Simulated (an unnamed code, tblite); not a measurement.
## Ladder of methods for the band gap of chalcopyrite AgGaSe2

Reference value: 1.83 eV (measured, temperature not stated, no zero-point or thermal correction, direct or pseudo-direct at Γ; as tabulated in Ghosh et al. (2024), arXiv:2401.16805).

```tsv
level (code)	value (eV)	cell (Å³/atom)	difference (eV)
GFN1-xTB (tblite)	0.45	24.57	-1.38
r²SCAN+SOC (unnamed code)	0.97	24.42	-0.86
HSE06+SOC (unnamed code)	1.52	24.42	-0.31
```

Leaving aside GFN1-xTB (doubt noted below): Closest of the ranked levels: HSE06+SOC (-0.31 eV). Among them r²SCAN+SOC (-0.86 eV) misses by most. Of the ranked levels only HSE06+SOC lands within 0.5 eV.

Density-functional gaps are differences of (generalised) Kohn–Sham levels of a static lattice; semilocal ones lie below quasiparticle gaps as a rule. Measured gaps hold zero-point and thermal shifts unless a correction is named. Spin–orbit coupling is included only where a level's name says +SOC; with heavier elements it mostly lowers gaps and can invert bands.  GFN1-xTB: the gap is read on the k mesh or supercell of the run alone and can be too large. GFN1-xTB: the method was fitted mainly to molecules. Values are at the measured cell; GFN1-xTB at the level's own relaxed cell. Cutoffs and k meshes differ between the levels. The unnamed code's density-functional and Hartree–Fock values are scalar-relativistic unless marked +SOC, with PAW data made under PBE.

Differences are worked out from the printed values.

The unnamed code is a quantum-chemistry and plane-wave program.
